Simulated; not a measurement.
Q: BaF2 (fluorite, space group No. 225) is relaxed with DFT-PBE with PAW potentials. What lattice parameters of the conventional cell result?

A: a = 6.246 Å.

Q: Is it a metal or does it have a gap at this level?

A: A gap of 6.73 eV, indirect.

Measured, for comparison: gap (eV) 10.50 [temperature not stated; as given in Andrés Aguado, Andrés Ayuela, José M. López et al., Journal of the Physical Society of Japan (1999), arXiv:cond-mat/9901145] against 6.73 (no spin–orbit coupling). The calculation is for a static lattice.

Space group Fm-3m (fluorite). The PBE relaxation kept the symmetry of its start. Spin–orbit coupling is left out wherever it is not named.

Potentials: the later of the program's two PAW sets.
